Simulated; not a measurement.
# C2H4F2O2: one molecule under many settings, part 2 of 2

Gaussian basis; the settings change from run to run. The steps go on from the part before.

## Step 7: B2GP-PLYP/def2-TZVPP

This run has coordinates scaled by 1.05.

Contents of in.yaml:

```yaml
crystal:
  periodic: [false, false, false]
  atoms:
    - {symbol: O, position_ang: [0.469882, -1.645987, -0.638467]}
    - {symbol: C, position_ang: [-0.625731, -0.915490, -0.017882]}
    - {symbol: O, position_ang: [-0.151848, 0.208909, 0.831996]}
    - {symbol: C, position_ang: [0.396210, 1.307840, 0.104827]}
    - {symbol: F, position_ang: [-0.645678, 2.091651, -0.471541]}
    - {symbol: F, position_ang: [1.074915, 2.120588, 1.026815]}
    - {symbol: H, position_ang: [0.992053, -2.123260, 0.082591]}
    - {symbol: H, position_ang: [-1.247219, -1.564812, 0.694271]}
    - {symbol: H, position_ang: [-1.285153, -0.524927, -0.870849]}
    - {symbol: H, position_ang: [1.109717, 0.991833, -0.738504]}
basis:
  gaussian: {orbitals: def2-TZVPP}
hamiltonian: {xc: {name: B2GP-PLYP}}
```

Started as:

```bash
$ dft run in.yaml --threads 4 --pin off --events-out ev --progress --plain --max-ram 10444MiB
```

Standard output (excerpt; [...] marks lines left out):

```text
Functional definition: B2GP-PLYP
  name "B2GP-PLYP"
  cite "Karton, Tarnopolsky, Lamère, Schatz & Martin, J. Phys. Chem. A 112, 12868 (2008) doi:10.1021/jp801805p"
  cite "Becke, Phys. Rev. A 38, 3098 (1988) doi:10.1103/PhysRevA.38.3098"
  cite "Lee, Yang & Parr, Phys. Rev. B 37, 785 (1988) doi:10.1103/PhysRevB.37.785"
[...]
1545 factors; integrals over basis functions are off by at most 7.0e-4 eV
[...]
mean field -11647.27443132 eV, -428.0294405448 hartree, gradient 2.6e-6 eV, S^2 0.000000; 0 other end points of the search recorded, 0 dependent functions left out
6 core orbitals not correlated: weight in the atoms' cores, before any rotation towards them, 1.000 or more for the frozen orbitals, at most 0.000 for the correlated occupied ones
reference -11647.27453647 eV, -428.0294444091 hartree; 19, 19 occupied and 217, 217 virtual orbitals, 1545 factors
second order -40.98647303 eV of doubles, -0.00000000 eV of singles
Total energy: -11662.02966676 eV, -428.5716854458 hartree
```

Run time: 5 s. Hardware: 4 threads of Arm Neoverse V1, shared host; peak memory 0.63 GiB.

## Step 8: B97/6-31++G**

Set apart from the defaults: the search for lower states set to off.

Contents of in.yaml:

```yaml
crystal:
  periodic: [false, false, false]
  atoms:
    - {symbol: O, position_ang: [0.447507, -1.567606, -0.608064]}
    - {symbol: C, position_ang: [-0.595934, -0.871895, -0.017031]}
    - {symbol: O, position_ang: [-0.144617, 0.198961, 0.792378]}
    - {symbol: C, position_ang: [0.377342, 1.245562, 0.099835]}
    - {symbol: F, position_ang: [-0.614931, 1.992049, -0.449087]}
    - {symbol: F, position_ang: [1.023728, 2.019608, 0.977919]}
    - {symbol: H, position_ang: [0.944812, -2.022152, 0.078658]}
    - {symbol: H, position_ang: [-1.187828, -1.490297, 0.661211]}
    - {symbol: H, position_ang: [-1.223955, -0.499931, -0.829380]}
    - {symbol: H, position_ang: [1.056874, 0.944603, -0.703337]}
basis:
  gaussian: {orbitals: "6-31++G**"}
hamiltonian: {xc: {name: B97}}
scf: {lower_state_search: off}
output: {forces: true}
```

Launched as before.

Standard output (excerpt; [...] marks lines left out):

```text
Functional definition: B97
  name "B97"
  cite "Becke, J. Chem. Phys. 107, 8554 (1997) doi:10.1063/1.475007"
[...]
      + integral(e_c_pw_opposite_spin*poly(b97_u_opposite, cos0, cos1, cos2))
[...]
1199 factors; integrals over basis functions are off by at most 7.7e-4 eV
[...]
mean field -11663.54923065 eV, -428.6275283886 hartree, gradient 2.8e-6 eV, S^2 0.000000; 0 other end points of the search recorded, 0 dependent functions left out
[...]
reference -11663.54927833 eV, -428.6275301409 hartree; 25, 25 occupied and 113, 113 virtual orbitals, 1199 factors
Total energy: -11663.54927833 eV, -428.6275301409 hartree
Atom 0 at     0.447507    -1.567606    -0.608064 Å, force     0.239529    -0.177357    -0.333295 eV/Å
Atom 1 at    -0.595934    -0.871895    -0.017031 Å, force    -0.421727    -0.114955    -0.039640 eV/Å
Atom 2 at    -0.144617     0.198961     0.792378 Å, force    -0.074439    -0.096306     0.499114 eV/Å
Atom 3 at     0.377342     1.245562     0.099835 Å, force     0.334872    -0.280512    -0.315800 eV/Å
Atom 4 at    -0.614931     1.992049    -0.449087 Å, force    -0.535565     0.414472    -0.326899 eV/Å
Atom 5 at     1.023728     2.019608     0.977919 Å, force     0.388533     0.434562     0.477656 eV/Å
Atom 6 at     0.944812    -2.022152     0.078658 Å, force     0.145715    -0.125923     0.126816 eV/Å
Atom 7 at    -1.187828    -1.490297     0.661211 Å, force    -0.074139    -0.073770     0.085661 eV/Å
Atom 8 at    -1.223955    -0.499931    -0.829380 Å, force    -0.075467     0.018520    -0.097614 eV/Å
Atom 9 at     1.056874     0.944603    -0.703337 Å, force     0.072688     0.001269    -0.075997 eV/Å
Dipole moment:     0.026769    -0.535999    -0.031079 e Å
Checks for a lower state left out: stability, starts, cluster_reference, orbital_swaps, neighbouring_geometries, increment
```

Wall time 2.7 s (4 threads of Arm Neoverse V1, shared host); peak memory 0.29 GiB.

Largest force 0.754 eV/Å, dipole 2.58 D.

## Step 9: B2PLYP/aug-cc-pVDZ

Set apart from the defaults: atoms shaken by 0.15 Å.

Contents of in.yaml:

```yaml
crystal:
  periodic: [false, false, false]
  atoms:
    - {symbol: O, position_ang: [0.416609, -1.759636, -0.658883]}
    - {symbol: C, position_ang: [-0.315355, -0.784608, -0.089081]}
    - {symbol: O, position_ang: [-0.112843, 0.036994, 0.596591]}
    - {symbol: C, position_ang: [0.238635, 1.189768, -0.006871]}
    - {symbol: F, position_ang: [-0.772872, 1.597423, -0.328654]}
    - {symbol: F, position_ang: [1.336025, 1.998501, 1.038286]}
    - {symbol: H, position_ang: [1.079785, -1.988156, -0.151967]}
    - {symbol: H, position_ang: [-1.281491, -1.182952, 0.882596]}
    - {symbol: H, position_ang: [-0.898886, -0.397014, -0.815122]}
    - {symbol: H, position_ang: [0.970143, 0.797815, -0.560327]}
basis:
  gaussian: {orbitals: aug-cc-pVDZ}
hamiltonian: {xc: {name: B2PLYP}}
```

The command is unchanged.

Standard output (excerpt; [...] marks lines left out):

```text
Functional definition: B2PLYP
  name "B2PLYP"
  cite "Grimme, J. Chem. Phys. 124, 034108 (2006) doi:10.1063/1.2148954"
  cite "Becke, Phys. Rev. A 38, 3098 (1988) doi:10.1103/PhysRevA.38.3098"
  cite "Lee, Yang & Parr, Phys. Rev. B 37, 785 (1988) doi:10.1103/PhysRevB.37.785"
[...]
1667 factors; integrals over basis functions are off by at most 4.4e-4 eV
[...]
mean field -11639.55431360 eV, -427.7457314516 hartree, gradient 4.3e-6 eV, S^2 0.000000; 0 other end points of the search recorded, 0 dependent functions left out
6 core orbitals not correlated: weight in the atoms' cores, before any rotation towards them, 1.000 or more for the frozen orbitals, at most 0.000 for the correlated occupied ones
reference -11639.55450782 eV, -427.7457385890 hartree; 19, 19 occupied and 149, 149 virtual orbitals, 1667 factors
second order -35.94482475 eV of doubles, -0.00000000 eV of singles
Total energy: -11649.25961050 eV, -428.1023945342 hartree
```

It took 4.5 s on 4 threads of Arm Neoverse V1, shared host; peak memory 0.52 GiB.

## Step 10: PBE/6-31++G**

Options: charge -1, multiplicity 2, atoms shaken by 0.03 Å, D4 dispersion, high accuracy.

Contents of in.yaml:

```yaml
crystal:
  periodic: [false, false, false]
  atoms:
    - {symbol: O, position_ang: [0.455432, -1.575077, -0.639224]}
    - {symbol: C, position_ang: [-0.576386, -0.855062, -0.018191]}
    - {symbol: O, position_ang: [-0.130843, 0.220555, 0.771846]}
    - {symbol: C, position_ang: [0.387569, 1.269030, 0.106124]}
    - {symbol: F, position_ang: [-0.636778, 1.975666, -0.478510]}
    - {symbol: F, position_ang: [1.012956, 2.085483, 1.008688]}
    - {symbol: H, position_ang: [0.927932, -2.058886, 0.102194]}
    - {symbol: H, position_ang: [-1.199298, -1.454440, 0.694280]}
    - {symbol: H, position_ang: [-1.233685, -0.475118, -0.824725]}
    - {symbol: H, position_ang: [1.044333, 0.964231, -0.659978]}
basis:
  gaussian: {orbitals: "6-31++G**"}
total_charge: -1
magnetization: {spin_polarized: true, initial_magnetization: 1}
hamiltonian: {xc: {name: PBE}, dispersion: d4}
accuracy: high
output: {forces: true}
```

Same command.

Standard output (excerpt; [...] marks lines left out):

```text
Functional definition: PBE
  name "PBE"
  cite "Perdew, Burke & Ernzerhof, Phys. Rev. Lett. 77, 3865 (1996) doi:10.1103/PhysRevLett.77.3865"
  parent pbe
[...]
2967 factors; integrals over basis functions are off by at most 3.4e-9 eV
[...]
mean field -11655.00082444 eV, -428.3133802550 hartree, gradient 6.9e-8 eV, S^2 0.750132; 7 other end points of the search recorded, 0 dependent functions left out
[...]
reference -11655.00082797 eV, -428.3133803845 hartree; 26, 25 occupied and 112, 113 virtual orbitals, 2967 factors
Total energy: -11655.17877774 eV, -428.3199199181 hartree
Atom 0 at     0.455432    -1.575077    -0.639224 Å, force     0.108210    -0.000302     0.627479 eV/Å
Atom 1 at    -0.576386    -0.855062    -0.018191 Å, force    -1.072116    -0.936519    -0.680423 eV/Å
Atom 2 at    -0.130843     0.220555     0.771846 Å, force     0.273361     0.419170     1.572574 eV/Å
Atom 3 at     0.387569     1.269030     0.106124 Å, force    -0.626258    -0.289145     0.792492 eV/Å
Atom 4 at    -0.636778     1.975666    -0.478510 Å, force    -0.532146     0.960255    -0.407744 eV/Å
Atom 5 at     1.012956     2.085483     1.008688 Å, force     0.042875     0.220700     0.086716 eV/Å
Atom 6 at     0.927932    -2.058886     0.102194 Å, force    -0.064857    -0.061533    -0.400478 eV/Å
Atom 7 at    -1.199298    -1.454440     0.694280 Å, force     0.411047    -0.019097    -0.272330 eV/Å
Atom 8 at    -1.233685    -0.475118    -0.824725 Å, force     0.085386    -0.099324     0.004891 eV/Å
Atom 9 at     1.044333     0.964231    -0.659978 Å, force     1.374497    -0.194206    -1.323177 eV/Å
Dipole moment:    -0.068249     1.874568    -0.215525 e Å
```

Wall time 14 s (4 threads of Arm Neoverse V1, shared host); peak memory 0.64 GiB.

Largest force 1.918 eV/Å, ⟨S²⟩ 0.750.

## Step 11: All runs side by side

```
               level  charge  multiplicity               geometry  functions  energy (eV)   time
     wB97X/def2-SVPD       0             1                relaxed        164   -11656.277  7.5 s
    r2SCANh/def2-SVP       1             2   shaken, point charge        104   -11640.457  4.9 s
         B97/pcseg-2       0             1                relaxed        236   -11667.889  4.5 s
  wB97X-V/def2-mTZVP       0             1  relaxed, point charge        136   -11667.634   29 s
          BLYP/6-31G       0             3   scaled, point charge         62   -11648.205  2.1 s
B2GP-PLYP/def2-TZVPP       0             1                 scaled        242   -11662.030    5 s
       B97/6-31++G**       0             1                relaxed        138   -11663.549  2.7 s
  B2PLYP/aug-cc-pVDZ       0             1                 shaken        174   -11649.260  4.5 s
       PBE/6-31++G**      -1             2                 shaken        138   -11655.179   14 s
```

## Step 12: Outcome

This closing draws on all 2 parts.

```
                                         quantity                     value
                                             runs                         9
                                         quickest         BLYP/6-31G, 2.1 s
                                          slowest  wB97X-V/def2-mTZVP, 29 s
spread of total energies, same state and geometry                   11.6 eV
```

In words: Run time spans a factor of 14, from BLYP/6-31G to wB97X-V/def2-mTZVP. The jobs differ in tasks and options as well as level. Total energies at one charge and spin differ by 12 eV between levels, so only differences within one level mean anything. At the PBE0-D4/def2-TZVP geometry and in the same state, the sound runs without point charges leave forces up to 0.75 eV/Å (B97/6-31++G**).
